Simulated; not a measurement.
# CHSi (quartet): correlated methods under varied settings at scale of all distances = 1.742

What do other methods and options give for CHSi (quartet) at this geometry, and how long do they take?

The runs use an electronic-structure code, Gaussian basis; the settings change from run to run.

18 further runs of the same task are left out: 15 that didn't finish, 3 set aside as unsound or not needed.

### 1 The system

The geometry derives from a PBE0/def2-TZVP stationary point (not a proven minimum). All distances are scaled together.

3 atoms, charge 0, spin multiplicity 4.

Atoms are counted from 1 here; the program's logs count them from 0.

No contacts short enough for the rule that draws bonds.

### 2 CCSD(T)/STO-3G

File in.yaml:

```yaml
crystal:
  periodic: [false, false, false]
  atoms:
    - {symbol: Si, position_ang: [0.000000, -0.144988, 0.918438]}
    - {symbol: C, position_ang: [0.000000, 0.132779, -2.274622]}
    - {symbol: H, position_ang: [0.000000, 2.457783, 1.512990]}
basis:
  gaussian: {orbitals: STO-3G}
magnetization: {spin_polarized: false, initial_magnetization: 3}
hamiltonian: {xc: {name: PBE0}}
correlation: {method: ccsd_t, electrons: outside_noble_gas, diis_vectors: 4}
accuracy: high
scf: {omitted_lower_state_checks: [cluster_reference]}
```

Command:

```bash
$ dft run in.yaml --threads 1 --pin off --events-out ev --progress --plain --max-ram 2393MiB
```

Output (excerpt; [...] marks lines left out):

```text
Functional definition: PBE0
  name "PBE0"
  cite "Adamo & Barone, J. Chem. Phys. 110, 6158 (1999) doi:10.1063/1.478522"
  cite "Perdew, Burke & Ernzerhof, Phys. Rev. Lett. 77, 3865 (1996) doi:10.1103/PhysRevLett.77.3865"
  parent pbe
[...]
228 factors; integrals over basis functions are off by at most 1.0e-8 eV
[...]
mean field -8805.93060438 eV, -323.6119808369 hartree, gradient 1.6e-8 eV, S^2 3.750000; 6 other end points of the search recorded, 0 dependent functions left out
6 core orbitals not correlated: weight in the atoms' cores, before any rotation towards them, 1.000 or more for the frozen orbitals, at most 0.000 for the correlated occupied ones
reference -8790.23761517 eV, -323.0352741204 hartree; 6, 3 occupied and 3, 6 virtual orbitals, 228 factors
second order -2.22028334 eV of doubles, -0.28747772 eV of singles
cycle   1  -2.47226544 eV  change   -9.2e-1 eV  update   1.3e-1
[...]
cycle  88  -4.18785642 eV  change  -3.3e-10 eV  update  6.0e-10
perturbative correction 0.00732071 eV, 0.0002690311 hartree
WARN: these amplitudes may be one of several solutions (largest doubles amplitude 0.51, level shift 6.78 eV)
Total energy: -8794.41815088 eV, -323.1889059741 hartree
Checks for a lower state left out: cluster_reference
```

Wall time 2.1 s (1 thread of Arm Neoverse V1, shared host).

From the report: correlation -4.1805 eV; T1 0.072; largest double amplitude 0.51. The orbitals are Kohn-Sham ones, so correlation energy and T1 don't compare with those on Hartree-Fock orbitals. The report flags that the cluster equations may have other roots.

### 3 MP2 on ROHF/STO-3G

File in.yaml:

```yaml
crystal:
  periodic: [false, false, false]
  atoms:
    - {symbol: Si, position_ang: [0.000000, -0.144988, 0.918438]}
    - {symbol: C, position_ang: [0.000000, 0.132779, -2.274622]}
    - {symbol: H, position_ang: [0.000000, 2.457783, 1.512990]}
basis:
  gaussian: {orbitals: STO-3G}
magnetization: {spin_polarized: false, initial_magnetization: 3}
correlation: {method: mp2, electrons: all}
output: {forces: true}
```

Launched as before.

Output (excerpt; [...] marks lines left out):

```text
Functional definition: HF
  name "HF"
  cite "Fock, Z. Phys. 61, 126 (1930) doi:10.1007/BF01340294"
  parent pbe
[...]
163 factors; integrals over basis functions are off by at most 3.5e-5 eV
[...]
mean field -8790.97673401 eV, -323.0624362367 hartree, gradient 2.8e-6 eV, S^2 3.750000; 24 other end points of the search recorded, 0 dependent functions left out
unrestricted determinant -8792.59267508 eV, -323.1218209758 hartree, S^2 4.6280
reference -8790.97673401 eV, -323.0624362367 hartree; 12, 9 occupied and 3, 6 virtual orbitals, 163 factors
second order -0.79293542 eV of doubles, -0.01071283 eV of singles
[...]
WARN: the method's energy lies above the unrestricted determinant's, so it is not that of the lowest state
Total energy: -8791.78038226 eV, -323.0919697651 hartree
Atom 0 at     0.000000    -0.144988     0.918438 Å, force     0.000000     0.317245    -0.905077 eV/Å
Atom 1 at     0.000000     0.132779    -2.274622 Å, force     0.000000    -0.129385     0.883540 eV/Å
Atom 2 at     0.000000     2.457783     1.512990 Å, force    -0.000000    -0.187860     0.021536 eV/Å
Dipole moment:     0.000000    -0.083360     0.267899 e Å
```

It took 0.73 s on 1 thread of Arm Neoverse V1, shared host.

The report marks this result as in doubt.

### 4 CASCI(5,7)/6-31G

in.yaml: that of step 3 with these lines changed.

```diff
@@ -7,5 +7,6 @@
 basis:
-  gaussian: {orbitals: STO-3G}
+  gaussian: {orbitals: 6-31G}
 magnetization: {spin_polarized: false, initial_magnetization: 3}
-correlation: {method: mp2, electrons: all}
+correlation: {active_space: {window: {electrons: 5, orbitals: 7}, fixed_orbitals: true}}
+scf: {lower_state_search: off}
 output: {forces: true}
```

Same command.

Output (excerpt; [...] marks lines left out):

```text
Functional definition: HF
  name "HF"
  cite "Fock, Z. Phys. 61, 126 (1930) doi:10.1007/BF01340294"
  parent pbe
[...]
299 factors; integrals over basis functions are off by at most 1.6e-4 eV
[...]
mean field -8897.33646155 eV, -326.9710841306 hartree, gradient 4.9e-6 eV, S^2 3.750000; 0 other end points of the search recorded, 0 dependent functions left out
reference -8897.33646155 eV, -326.9710841306 hartree; 12, 9 occupied and 12, 15 virtual orbitals, 299 factors
state -8898.52080031 eV, -327.0146077774 hartree
[...]
Total energy: -8898.52080031 eV, -327.0146077774 hartree
Atom 0 at     0.000000    -0.144988     0.918438 Å, force    -0.000000     1.397040     0.042872 eV/Å
Atom 1 at     0.000000     0.132779    -2.274622 Å, force     0.000000    -0.032089     0.256984 eV/Å
Atom 2 at     0.000000     2.457783     1.512990 Å, force    -0.000000    -1.364951    -0.299856 eV/Å
Dipole moment:     0.000000    -0.177065     0.129663 e Å
Checks for a lower state left out: starts, cluster_reference, orbital_swaps, neighbouring_geometries, increment
```

It took 0.27 s on 1 thread of Arm Neoverse V1, shared host.

From the report: 130 determinants; active occupations 1.75, 1.00, 0.98, 0.98, 0.25, 0.02, 0.02.

### 5 CISD/6-31G

in.yaml: that of step 4 with these lines changed.

```diff
@@ -9,4 +9,4 @@
 magnetization: {spin_polarized: false, initial_magnetization: 3}
-correlation: {active_space: {window: {electrons: 5, orbitals: 7}, fixed_orbitals: true}}
-scf: {lower_state_search: off}
-output: {forces: true}
+correlation: {active_space: {ras: {orbitals: [3, 3, 12], electrons: 9, max_holes: 2, max_particles: 2}, fixed_orbitals: true}}
+accuracy: high
+scf: {lower_state_search: light}
```

Launched as before.

Output (excerpt; [...] marks lines left out):

```text
Functional definition: HF
  name "HF"
  cite "Fock, Z. Phys. 61, 126 (1930) doi:10.1007/BF01340294"
  parent pbe
[...]
509 factors; integrals over basis functions are off by at most 2.8e-9 eV
[...]
mean field -8897.38902034 eV, -326.9730156306 hartree, gradient 2.7e-8 eV, S^2 3.750000; 20 other end points of the search recorded, 0 dependent functions left out
reference -8897.38902034 eV, -326.9730156306 hartree; 12, 9 occupied and 12, 15 virtual orbitals, 509 factors
state -8900.34144754 eV, -327.0815153289 hartree
Total energy: -8900.34144754 eV, -327.0815153289 hartree
```

It took 2.2 s on 1 thread of Arm Neoverse V1, shared host.

From the report: 9,322 determinants.

### 6 MRCISD+Q(5,4)/6-31G

in.yaml: that of step 5 with these lines changed.

```diff
@@ -9,4 +9,3 @@
 magnetization: {spin_polarized: false, initial_magnetization: 3}
-correlation: {active_space: {ras: {orbitals: [3, 3, 12], electrons: 9, max_holes: 2, max_particles: 2}, fixed_orbitals: true}}
+correlation: {method: fic_mrcisd_q, electrons: outside_noble_gas, active_space: {window: {electrons: 5, orbitals: 4}}}
 accuracy: high
-scf: {lower_state_search: light}
```

Launched as before.

Output (excerpt; [...] marks lines left out):

```text
Functional definition: HF
  name "HF"
  cite "Fock, Z. Phys. 61, 126 (1930) doi:10.1007/BF01340294"
  parent pbe
[...]
509 factors; integrals over basis functions are off by at most 2.8e-9 eV
[...]
mean field -8897.38902034 eV, -326.9730156306 hartree, gradient 2.7e-8 eV, S^2 3.750000; 20 other end points of the search recorded, 0 dependent functions left out
reference -8897.38902034 eV, -326.9730156306 hartree; 12, 9 occupied and 12, 15 virtual orbitals, 509 factors
state -8897.38902034 eV, -326.9730156306 hartree
contracted CI cycle   1: correlation 0.00000000 eV, 0.0000000000 hartree, residual 9.03e0 eV
contracted CI cycle   2: correlation -2.60906427 eV, -0.0958813433 hartree, residual 2.38e0 eV
contracted CI cycle   3: correlation -2.87893351 eV, -0.1057988549 hartree, residual 1.09e0 eV
contracted CI cycle   4: correlation -2.92785770 eV, -0.1075967858 hartree, residual 5.15e-1 eV
contracted CI cycle   5: correlation -2.93580846 eV, -0.1078889708 hartree, residual 2.04e-1 eV
[...]
contracted CI cycle  22: correlation -3.00700930 eV, -0.1105055537 hartree, residual 1.08e-5 eV
contracted CI cycle  23: correlation -3.00700930 eV, -0.1105055537 hartree, residual 6.00e-6 eV
contracted CI cycle  24: correlation -3.00700930 eV, -0.1105055537 hartree, residual 2.88e-6 eV
contracted CI cycle  25: correlation -3.00700930 eV, -0.1105055537 hartree, residual 1.25e-6 eV
contracted CI cycle  26: correlation -3.00700930 eV, -0.1105055537 hartree, residual 5.45e-7 eV
contracted CI cycle  27: correlation -3.00700930 eV, -0.1105055537 hartree, residual 2.93e-7 eV
state -8897.33653927 eV, -326.9710869870 hartree; corrected -8900.93138312 eV, -327.1031950617 hartree
state -8897.33653927 eV, -326.9710869870 hartree; corrected -8900.93138312 eV, -327.1031950617 hartree
WARN: 1 active orbitals are nearly empty or full. The corrections depend on them more than the energy does, and are more stable in an active space without them
WARN: the results are in doubt because another end's mean lies 0.052 eV lower, and its corrected mean 0.047 eV higher
Total energy: -8900.93138312 eV, -327.1031950617 hartree
In doubt: another end's mean lies 0.052 eV lower, and its corrected mean 0.047 eV higher
```

It took 2.8 s on 1 thread of Arm Neoverse V1, shared host.

From the report: 3 determinants; active occupations 2.00, 1.00, 1.00, 1.00. The program marks this result as in doubt; its last lines say why.

### 7 HF/cc-pVDZ

File in.yaml:

```yaml
crystal:
  periodic: [false, false, false]
  atoms:
    - {symbol: Si, position_ang: [0.000000, -0.144988, 0.918438]}
    - {symbol: C, position_ang: [0.000000, 0.132779, -2.274622]}
    - {symbol: H, position_ang: [0.000000, 2.457783, 1.512990]}
basis:
  gaussian: {orbitals: cc-pVDZ}
magnetization: {spin_polarized: false, initial_magnetization: 3}
hamiltonian: {xc: hf, pseudopotentials: {relativity: none}}
scf: {lower_state_search: light}
output: {orbitals: {seedname: orbitals}}
```

Launched as before.

Output (excerpt; [...] marks lines left out):

```text
Functional definition: HF
  name "HF"
  cite "Fock, Z. Phys. 61, 126 (1930) doi:10.1007/BF01340294"
  parent pbe
[...]
363 factors; integrals over basis functions are off by at most 8.6e-4 eV
[...]
mean field -8898.18695809 eV, -327.0023393022 hartree, gradient 1.9e-6 eV, S^2 3.750000; 11 other end points of the search recorded, 0 dependent functions left out
reference -8898.18695809 eV, -327.0023393022 hartree; 12, 9 occupied and 25, 28 virtual orbitals, 363 factors
Total energy: -8898.18695809 eV, -327.0023393022 hartree
```

Wall time 1.5 s (1 thread of Arm Neoverse V1, shared host).

### 8 CCSD(T)/6-31G

File in.yaml:

```yaml
crystal:
  periodic: [false, false, false]
  atoms:
    - {symbol: Si, position_ang: [0.000000, -0.144988, 0.918438]}
    - {symbol: C, position_ang: [0.000000, 0.132779, -2.274622]}
    - {symbol: H, position_ang: [0.000000, 2.457783, 1.512990]}
basis:
  gaussian: {orbitals: 6-31G}
magnetization: {spin_polarized: true, initial_magnetization: 3}
hamiltonian: {xc: {name: B3LYP}}
correlation: {method: ccsd_t, electrons: outside_noble_gas}
```

Same command.

Output (excerpt; [...] marks lines left out):

```text
Functional definition: B3LYP
  name "B3LYP"
  cite "Stephens, Devlin, Chabalowski & Frisch, J. Phys. Chem. 98, 11623 (1994) doi:10.1021/j100096a001"
  cite "Becke, Phys. Rev. A 38, 3098 (1988) doi:10.1103/PhysRevA.38.3098"
  cite "Lee, Yang & Parr, Phys. Rev. B 37, 785 (1988) doi:10.1103/PhysRevB.37.785"
  cite "Vosko, Wilk & Nusair, Can. J. Phys. 58, 1200 (1980) doi:10.1139/p80-159"
[...]
299 factors; integrals over basis functions are off by at most 1.6e-4 eV
[...]
mean field -8918.75329143 eV, -327.7581381119 hartree, gradient 2.3e-6 eV, S^2 4.106729; 10 other end points of the search recorded, 0 dependent functions left out
6 core orbitals not correlated: weight in the atoms' cores, before any rotation towards them, 1.000 or more for the frozen orbitals, at most 0.000 for the correlated occupied ones
reference -8897.07462373 eV, -326.9614617683 hartree; 6, 3 occupied and 12, 15 virtual orbitals, 299 factors
second order -2.09398988 eV of doubles, -0.50072019 eV of singles
cycle   1  -3.02293488 eV  change   -4.0e-1 eV  update   9.1e-2
[...]
cycle  25  -3.56259196 eV  change    6.2e-6 eV  update   5.6e-6
perturbative correction -0.10598424 eV, -0.0038948492 hartree
Total energy: -8900.74319993 eV, -327.0962794571 hartree
```

It took 7 s on 1 thread of Arm Neoverse V1, shared host.

From the report: ⟨S²⟩ of the determinant 4.107 (pure quartet: 3.75); correlation -3.6686 eV; T1 0.056; largest double amplitude 0.33. The orbitals are Kohn-Sham ones, so correlation energy and T1 don't compare with those on Hartree-Fock orbitals.

### 9 CISD/cc-pVDZ

File in.yaml:

```yaml
crystal:
  periodic: [false, false, false]
  atoms:
    - {symbol: Si, position_ang: [0.000000, -0.144988, 0.918438]}
    - {symbol: C, position_ang: [0.000000, 0.132779, -2.274622]}
    - {symbol: H, position_ang: [0.000000, 2.457783, 1.512990]}
basis:
  gaussian: {orbitals: cc-pVDZ}
magnetization: {spin_polarized: false, initial_magnetization: 3}
correlation: {active_space: {ras: {orbitals: [3, 3, 25], electrons: 9, max_holes: 2, max_particles: 2}, fixed_orbitals: true}}
accuracy: high
```

Launched as before.

Output (excerpt; [...] marks lines left out):

```text
Functional definition: HF
  name "HF"
  cite "Fock, Z. Phys. 61, 126 (1930) doi:10.1007/BF01340294"
  parent pbe
[...]
704 factors; integrals over basis functions are off by at most 3.3e-9 eV
[...]
mean field -8898.18699557 eV, -327.0023406795 hartree, gradient 2.6e-8 eV, S^2 3.750000; 19 other end points of the search recorded, 0 dependent functions left out
reference -8898.18699557 eV, -327.0023406795 hartree; 12, 9 occupied and 25, 28 virtual orbitals, 704 factors
state -8902.91666257 eV, -327.1761527358 hartree
Total energy: -8902.91666257 eV, -327.1761527358 hartree
```

It took 6.5 s on 1 thread of Arm Neoverse V1, shared host.

From the report: 39,191 determinants.

### 10 MRCISD+Q(3,7)/cc-pVDZ

in.yaml: that of step 9 with these lines changed.

```diff
@@ -9,3 +9,3 @@
 magnetization: {spin_polarized: false, initial_magnetization: 3}
-correlation: {active_space: {ras: {orbitals: [3, 3, 25], electrons: 9, max_holes: 2, max_particles: 2}, fixed_orbitals: true}}
-accuracy: high
+correlation: {method: fic_mrcisd_q, electrons: outside_noble_gas, active_space: {window: {electrons: 3, orbitals: 7}, states: [{multiplicity: 4, weights: [1, 1, 0.5, 0.5]}]}}
+scf: {lower_state_search: off}
```

The command is unchanged.

Output (excerpt; [...] marks lines left out):

```text
Functional definition: HF
  name "HF"
  cite "Fock, Z. Phys. 61, 126 (1930) doi:10.1007/BF01340294"
  parent pbe
[...]
662 factors; integrals over basis functions are off by at most 2.1e-7 eV
[...]
mean field -8898.16318724 eV, -327.0014657394 hartree, gradient 1.6e-6 eV, S^2 3.750000; 0 other end points of the search recorded, 0 dependent functions left out
reference -8898.16318724 eV, -327.0014657394 hartree; 12, 9 occupied and 25, 28 virtual orbitals, 662 factors
state -8898.41555943 eV, -327.0107402463 hartree
state -8898.18619334 eV, -327.0023111981 hartree
state -8898.05830870 eV, -326.9976115243 hartree
state -8898.05223294 eV, -326.9973882441 hartree
contracted CI cycle   1: correlation 0.00000000 eV, 0.0000000000 hartree, residual 1.38e1 eV
contracted CI cycle   2: correlation -4.33843483 eV, -0.1594345391 hartree, residual 2.87e0 eV
[...]
contracted CI cycle   5: correlation -4.64715757 eV, -0.1707798906 hartree, residual 1.14e-1 eV
contracted CI cycle   6: correlation -4.64751972 eV, -0.1707931996 hartree, residual 3.59e-2 eV
contracted CI cycle   7: correlation -4.64755528 eV, -0.1707945062 hartree, residual 1.35e-2 eV
contracted CI cycle   8: correlation -4.64756088 eV, -0.1707947119 hartree, residual 5.19e-3 eV
contracted CI cycle   9: correlation -4.64756159 eV, -0.1707947384 hartree, residual 1.95e-3 eV
contracted CI cycle  10: correlation -4.64756169 eV, -0.1707947418 hartree, residual 7.64e-4 eV
contracted CI cycle  11: correlation -4.64756170 eV, -0.1707947424 hartree, residual 3.73e-4 eV
contracted CI cycle  12: correlation -4.64756171 eV, -0.1707947425 hartree, residual 1.92e-4 eV
state -8898.05223294 eV, -326.9973882441 hartree; corrected -8903.54387045 eV, -327.1992022004 hartree
Total energy: -8903.73094631 eV, -327.2060771112 hartree
Checks for a lower state left out: stability, starts, cluster_reference, orbital_swaps, neighbouring_geometries, increment
```

Run time: 3.9 s. Hardware: 1 thread of Arm Neoverse V1, shared host.

From the report: 19 determinants; active occupations (of the averaged states) 0.81, 0.69, 0.68, 0.64, 0.19, 0.00, 0.00.

### 11 All runs side by side

Where basis and cores are those of an earlier FCI/6-31G run (-8900.9261 eV), and the state is the same kind, the miss against it is given. † marks a result that the program doubts.

```csv
level,correlated,functions,energy (eV),from FCI (meV),time
CCSD(T)/STO-3G (on PBE0 orbitals) †,outside noble gas,15,-8794.4182,,2.1 s
MP2 on ROHF/STO-3G †,all,15,-8791.7804,,0.73 s
"CASCI(5,7)/6-31G",,24,-8898.5208,2405.3,0.27 s
CISD/6-31G,outside noble gas,24,-8900.3414,584.7,2.2 s
"MRCISD+Q(5,4)/6-31G †",outside noble gas,24,-8900.9314,-5.2,2.8 s
HF/cc-pVDZ,,37,-8898.1870,,1.5 s
CCSD(T)/6-31G (on B3LYP orbitals),outside noble gas,24,-8900.7432,182.9,7 s
CISD/cc-pVDZ,valence,37,-8902.9167,,6.5 s
"MRCISD+Q(3,7)/cc-pVDZ (mean of several states)",outside noble gas,37,-8903.7309,,3.9 s
```

### 12 What came out

| quantity | value |
| --- | --- |
| runs | 9 |
| quickest | CASCI(5,7)/6-31G, 0.27 s |
| slowest | CCSD(T)/6-31G (on B3LYP orbitals), 7 s |

In words: Total energies in different bases, with other cores or another treatment of relativity can't be set against each other. CCSD(T)/6-31G (on B3LYP orbitals) took 26 times as long as CASCI(5,7)/6-31G; the jobs differ in more than the method. Among the correlated runs with a miss given, it spans -5 to +585 meV. Hartree-Fock, CASSCF and CASCI lack dynamic correlation by design. Cores frozen from Kohn-Sham orbitals shift the total energy.
